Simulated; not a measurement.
# SiH− (triplet): correlated methods under varied settings at distance Si1–H2 = 1.559 Å, part 2 of 2

Gaussian basis; the settings change from run to run.

**7. BCCD(T) on UHF/aug-cc-pVDZ**

in.yaml reads:

```yaml
crystal:
  periodic: [false, false, false]
  atoms:
    - {symbol: Si, position_ang: [0.000000, 0.000000, 0.000000]}
    - {symbol: H, position_ang: [0.000000, 0.000000, 1.559400]}
basis:
  gaussian: {orbitals: aug-cc-pVDZ, point_charges: [{charge: 0.50, position_ang: [4.056, -0.876, -0.883]}]}
total_charge: -1
magnetization: {spin_polarized: true, initial_magnetization: 2}
correlation: {method: bccd_t, electrons: all, diis_vectors: 12}
```

On the command line:

```console
dft run in.yaml --threads 1 --pin off --events-out ev --progress --plain --max-ram 2393MiB
```

Output:

```text
Functional definition: HF
  name "HF"
  cite "Fock, Z. Phys. 61, 126 (1930) doi:10.1007/BF01340294"
  parent pbe
  exchange = exact_x
  correlation = 0
363 factors; integrals over basis functions are off by at most 1.0e-3 eV
mean field evaluation 1: about -7877.4133 eV, gradient 7.1e0 eV
mean field evaluation 2: about -7877.4134 eV, gradient 7.1e0 eV
mean field evaluation 4: about -7878.3201 eV, gradient 1.2e0 eV
mean field evaluation 8: about -7878.3662 eV, gradient 2.2e-3 eV
mean field evaluation 16: about -7878.3654 eV, gradient 1.4e-1 eV
mean field evaluation 32: about -7876.0692 eV, gradient 1.6e0 eV
mean field -7878.36617172 eV, -289.5246166625 hartree, gradient 2.1e-6 eV, S^2 2.031185; 1 other end points of the search recorded, 0 dependent functions left out
determinant -7878.36617172 eV, -289.5246166625 hartree, with singles and doubles -7881.40015609 eV, -289.6361135314 hartree
determinant -7876.52599104 eV, -289.4569912697 hartree, with singles and doubles -7879.38060275 eV, -289.5618963152 hartree
reference -7878.36617172 eV, -289.5246166625 hartree; 9, 7 occupied and 27, 29 virtual orbitals, 363 factors
second order -2.40659924 eV of doubles, -0.00000000 eV of singles
cycle   1  -3.03178021 eV  change    2.2e-3 eV  update   3.7e-3
cycle   2  -3.03004489 eV  change    1.7e-3 eV  update   1.7e-3
cycle   3  -3.03011626 eV  change   -7.1e-5 eV  update   8.5e-4
cycle   4  -3.03043340 eV  change   -3.2e-4 eV  update   3.2e-4
cycle   5  -3.03045478 eV  change   -2.1e-5 eV  update   1.5e-4
cycle   6  -3.03042405 eV  change    3.1e-5 eV  update   8.0e-5
cycle   7  -3.03042198 eV  change    2.1e-6 eV  update   4.3e-5
cycle   8  -3.03042622 eV  change   -4.2e-6 eV  update   1.8e-5
perturbative correction -0.10044410 eV, -0.0036912525 hartree
Total energy: -7881.49704204 eV, -289.6396740243 hartree
```

It took 1.8 s on 1 thread of Arm Neoverse V1, shared host.

From the report: ⟨S²⟩ of the determinant 2.031 (pure triplet: 2.00); correlation -3.1309 eV; largest double amplitude 0.06.

**8. MP2 on UHF/aug-cc-pVDZ**

in.yaml reads:

```yaml
crystal:
  periodic: [false, false, false]
  atoms:
    - {symbol: Si, position_ang: [0.000000, 0.000000, 0.000000]}
    - {symbol: H, position_ang: [0.000000, 0.000000, 1.559400]}
basis:
  gaussian: {orbitals: aug-cc-pVDZ, fitting: {mean_field: def2-universal-jkfit}}
total_charge: -1
magnetization: {spin_polarized: true, initial_magnetization: 2}
correlation: {method: mp2, electrons: all}
accuracy: high
```

Same command.

Output:

```text
Functional definition: HF
  name "HF"
  cite "Fock, Z. Phys. 61, 126 (1930) doi:10.1007/BF01340294"
  parent pbe
  exchange = exact_x
  correlation = 0
146 factors; integrals over basis functions are off by at most 4.1e-1 eV
mean field evaluation 1: about -7875.6639 eV, gradient 6.9e0 eV
mean field evaluation 2: about -7876.4259 eV, gradient 2.7e0 eV
mean field evaluation 4: about -7876.5700 eV, gradient 3.9e-1 eV
mean field evaluation 8: about -7876.5747 eV, gradient 3.4e-8 eV
mean field -7876.57465732 eV, -289.4587797224 hartree, gradient 3.4e-8 eV, S^2 2.031895; 0 other end points of the search recorded, 0 dependent functions left out
reference -7876.57465732 eV, -289.4587797224 hartree; 9, 7 occupied and 27, 29 virtual orbitals, 146 factors
second order -2.40878774 eV of doubles, -0.00000000 eV of singles
Total energy: -7878.98344505 eV, -289.5473010389 hartree
```

Wall time 0.12 s (1 thread of Arm Neoverse V1, shared host).

From the report: ⟨S²⟩ of the determinant 2.032 (pure triplet: 2.00).

**9. BCCD on UHF/6-31G***

in.yaml reads:

```yaml
crystal:
  periodic: [false, false, false]
  atoms:
    - {symbol: Si, position_ang: [0.000000, 0.000000, 0.000000]}
    - {symbol: H, position_ang: [0.000000, 0.000000, 1.559400]}
basis:
  gaussian: {orbitals: "6-31G*"}
total_charge: -1
magnetization: {spin_polarized: true, initial_magnetization: 2}
correlation: {method: bccd, electrons: valence}
output: {forces: true}
```

Same command.

Output:

```text
Functional definition: HF
  name "HF"
  cite "Fock, Z. Phys. 61, 126 (1930) doi:10.1007/BF01340294"
  parent pbe
  exchange = exact_x
  correlation = 0
197 factors; integrals over basis functions are off by at most 1.0e-3 eV
mean field evaluation 1: about -7875.2081 eV, gradient 6.2e0 eV
mean field evaluation 2: about -7875.2090 eV, gradient 6.2e0 eV
mean field evaluation 4: about -7875.7472 eV, gradient 7.9e-1 eV
mean field evaluation 8: about -7875.7595 eV, gradient 1.0e-4 eV
mean field evaluation 16: about -7875.7583 eV, gradient 2.5e-1 eV
mean field evaluation 32: about -7872.4492 eV, gradient 1.7e-1 eV
mean field -7875.75951077 eV, -289.4288236391 hartree, gradient 1.6e-6 eV, S^2 2.023801; 1 other end points of the search recorded, 0 dependent functions left out
determinant -7875.75951077 eV, -289.4288236391 hartree, with singles and doubles -7877.79780088 eV, -289.5037294193 hartree
determinant -7872.45087263 eV, -289.3072334303 hartree, with singles and doubles -7874.50271859 eV, -289.3826373784 hartree
5 core orbitals not correlated: weight in the atoms' cores, before any rotation towards them, 1.000 or more for the frozen orbitals, at most 0.000 for the correlated occupied ones
reference -7875.75951077 eV, -289.4288236391 hartree; 4, 2 occupied and 12, 14 virtual orbitals, 197 factors
second order -1.53470588 eV of doubles, -0.00000000 eV of singles
cycle   1  -2.03739583 eV  change    8.9e-4 eV  update   4.3e-3
cycle   2  -2.03538385 eV  change    2.0e-3 eV  update   1.2e-3
cycle   3  -2.03503434 eV  change    3.5e-4 eV  update   6.3e-4
cycle   4  -2.03526370 eV  change   -2.3e-4 eV  update   2.2e-4
cycle   5  -2.03530608 eV  change   -4.2e-5 eV  update   5.8e-5
cycle   6  -2.03530069 eV  change    5.4e-6 eV  update   2.2e-5
cycle   7  -2.03530228 eV  change   -1.6e-6 eV  update   8.7e-6
cycle   8  -2.03530130 eV  change    9.8e-7 eV  update   2.6e-6
cycle   9  -2.03530103 eV  change    2.7e-7 eV  update   5.7e-7
the calculation of the forces begins
Total energy: -7877.79481180 eV, -289.5036195725 hartree
Atom 0 at     0.000000     0.000000     0.000000 Å, force     0.000000    -0.000000    -0.174437 eV/Å
Atom 1 at     0.000000     0.000000     1.559400 Å, force    -0.000000     0.000000     0.174437 eV/Å
Dipole moment:    -0.000000     0.000000     0.137387 e Å
```

It took 0.42 s on 1 thread of Arm Neoverse V1, shared host.

From the report: ⟨S²⟩ of the determinant 2.024 (pure triplet: 2.00); correlation -2.0353 eV; largest double amplitude 0.07.

**10. BCCD on ROHF/def2-SVPD**

in.yaml reads:

```yaml
crystal:
  periodic: [false, false, false]
  atoms:
    - {symbol: Si, position_ang: [0.000000, 0.000000, 0.000000]}
    - {symbol: H, position_ang: [0.000000, 0.000000, 1.559400]}
basis:
  gaussian: {orbitals: def2-SVPD}
total_charge: -1
magnetization: {spin_polarized: false, initial_magnetization: 2}
correlation: {method: bccd, electrons: outside_noble_gas, diis_vectors: 2}
scf: {omitted_lower_state_checks: [cluster_reference]}
output: {forces: true}
```

The command is unchanged.

Output:

```text
Functional definition: HF
  name "HF"
  cite "Fock, Z. Phys. 61, 126 (1930) doi:10.1007/BF01340294"
  parent pbe
  exchange = exact_x
  correlation = 0
these checks for a lower state are left out or cut short: cluster_reference
311 factors; integrals over basis functions are off by at most 9.4e-4 eV
mean field evaluation 1: about -7873.0064 eV, gradient 7.6e0 eV
mean field evaluation 2: about -7873.0065 eV, gradient 7.6e0 eV
mean field evaluation 4: about -7873.4584 eV, gradient 6.5e-1 eV
mean field evaluation 8: about -7873.4634 eV, gradient 1.9e-4 eV
mean field -7873.46339848 eV, -289.3444430689 hartree, gradient 6.3e-7 eV, S^2 2.000000; 0 other end points of the search recorded, 0 dependent functions left out
5 core orbitals not correlated: weight in the atoms' cores, before any rotation towards them, 1.000 or more for the frozen orbitals, at most 0.000 for the correlated occupied ones
reference -7873.46339848 eV, -289.3444430689 hartree; 4, 2 occupied and 23, 25 virtual orbitals, 311 factors
second order -2.26116503 eV of doubles, -0.08437383 eV of singles
cycle   1  -2.80471303 eV  change   -4.6e-1 eV  update   5.7e-2
cycle   2  -2.94288473 eV  change   -1.4e-1 eV  update   2.0e-2
cycle   3  -2.94823686 eV  change   -5.4e-3 eV  update   5.5e-3
cycle   4  -2.94841640 eV  change   -1.8e-4 eV  update   1.5e-3
cycle   5  -2.94811131 eV  change    3.1e-4 eV  update   5.8e-4
cycle   6  -2.94815004 eV  change   -3.9e-5 eV  update   2.3e-4
cycle   7  -2.94815024 eV  change   -2.0e-7 eV  update   1.1e-4
cycle   8  -2.94816697 eV  change   -1.7e-5 eV  update   4.9e-5
cycle   9  -2.94816754 eV  change   -5.7e-7 eV  update   2.3e-5
cycle  10  -2.94816907 eV  change   -1.5e-6 eV  update   1.1e-5
cycle  11  -2.94816839 eV  change    6.8e-7 eV  update   4.8e-6
cycle  12  -2.94816870 eV  change   -3.1e-7 eV  update   2.2e-6
cycle  13  -2.94816866 eV  change    3.9e-8 eV  update   1.1e-6
cycle  14  -2.94816880 eV  change   -1.4e-7 eV  update   6.2e-7
the calculation of the forces begins
Total energy: -7876.41156728 eV, -289.4527862739 hartree
Atom 0 at     0.000000     0.000000     0.000000 Å, force    -0.000000    -0.000000    -0.066982 eV/Å
Atom 1 at     0.000000     0.000000     1.559400 Å, force    -0.000000    -0.000000     0.066982 eV/Å
Dipole moment:    -0.000000     0.000000    -0.002338 e Å
Checks for a lower state left out: cluster_reference
```

It took 0.81 s on 1 thread of Arm Neoverse V1, shared host.

From the report: correlation -2.9482 eV; largest double amplitude 0.05.

**11. The runs in one table**

 † marks a result that the program doubts.

| level | correlated | functions | energy (eV) | time |
| --- | --- | --- | --- | --- |
| CISD/STO-3G | outside noble gas | 10 | -7778.3661 | 0.06 s |
| MRCISD+Q(4,6)/def2-mTZVP † | valence | 25 | -7878.3971 | 1.6 s |
| CASSCF(6,4)/cc-pVDZ |  | 23 | -7876.0539 | 0.24 s |
| CCSD on UHF/aug-cc-pVDZ | all | 36 | -7879.6122 | 2.2 s |
| CASSCF(4,3)/6-31++G** |  | 29 | -7875.9628 | 0.72 s |
| BCCD(T) on UHF/aug-cc-pVDZ (beside a point charge) | all | 36 | -7881.4970 | 1.8 s |
| MP2 on UHF/aug-cc-pVDZ | all | 36 | -7878.9834 | 0.12 s |
| BCCD on UHF/6-31G* | valence | 21 | -7877.7948 | 0.42 s |
| BCCD on ROHF/def2-SVPD | outside noble gas | 32 | -7876.4116 | 0.81 s |

**12. What came out**

The summary covers parts 1 to 2.

| quantity | value |
| --- | --- |
| runs | 9 |
| quickest | CISD/STO-3G, 0.06 s |
| slowest | CCSD on UHF/aug-cc-pVDZ, 2.2 s |

**Reading.** Total energies in different bases, with other cores or another treatment of relativity can't be set against each other. CCSD on UHF/aug-cc-pVDZ took 37 times as long as CISD/STO-3G; the jobs differ in more than the method.
